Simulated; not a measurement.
**Data sheet: Cs (DFT)**

Cs:
Space group Im-3m (No. 229); a = b = c = 6.2670 Å, α = β = γ = 90.00°

| atom | site | symmetry | x | y | z |
|---|---|---|---|---|---|
| Cs | 2a | m-3m | 0.0000 | 0.0000 | 0.0000 |
(The calculation used a cell of 1 atom; values per cell refer to that cell.)

Space group Im-3m (No. 229), bcc (W type); conventional cell a = b = c = 6.2670 Å, α = β = γ = 90.00°.

Method: r²SCAN in a plane-wave PAW code. Geometry: relaxed at this level of theory. Other levels are named where they apply.

Cell and energy:

```json
{
 "volume_per_atom": "123.07 Å³",
 "density": "1.79 g/cm³"
}
```

Electronic structure:

```json
{
 "electronic_character": "metallic (no gap)",
 "Density of states at the Fermi level": "1.2 states/eV per atom (mean over ±0.08 eV)",
 "Gap with spin–orbit coupling": "none (metallic)"
}
```

Mechanics:

```json
{
  "Bulk modulus (Birch–Murnaghan fit)": "1.9 GPa",
  "Pressure derivative B′": "3.5",
  "Elastic constants (relaxed ions, GPa)": "C11 = 2.2, C12 = 1.6, C44 = 1.2",
  "mechanical_stability": "stable (all eigenvalues of C positive)",
  "hill_bulk_and_shear_moduli": "1.8 and 0.7 GPa",
  "Young's modulus": "1.8 GPa",
  "Poisson's ratio": "0.33",
  "debye_temperature_from_the_elastic_constants": "41.3 K"
}
```

Measured values beside these (the calculation is for a static lattice, so differences also hold thermal and zero-point effects unless the basis says static lattice):

| quantity | measured | r²SCAN | basis and source |
|---|---|---|---|
| a (Å) | 6.039 | 6.267 | static lattice; 0 K; as given in Gábor I. Csonka, John P. Perdew, Adrienn Ruzsinszky et al., Physical Review B (2009), arXiv:0903.4037 |
| B₀ (GPa) | 2.1 | 1.9 | static lattice; 0 K; corrected for temperature and zero-point phonon effects; as given in H. Levämäki, M. P. J. Punkkinen, K. Kokko et al., Physical Review B (2014), arXiv:1402.3671 |
| C11 (GPa) | 2.6 | 2.2 | temperature not stated; as given in arXiv:1601.06701 |
| C12 (GPa) | 2.2 | 1.6 | temperature not stated; as given in arXiv:1601.06701 |
| C44 (GPa) | 1.6 | 1.2 | temperature not stated; as given in arXiv:1601.06701 |

The cell was relaxed with r²SCAN under the symmetry of its start. As this level gives no gap, shear constants depend on the k-mesh and smearing (Fermi–Dirac, 0.1 eV here). Scalar-relativistic: spin–orbit coupling is off unless named, which matters more the heavier the elements.

Potentials: the earlier of the program's two PAW sets. The files were generated under PBE; for other functionals the program regenerates the frozen cores, and for LDA and PBEsol the local potential too.
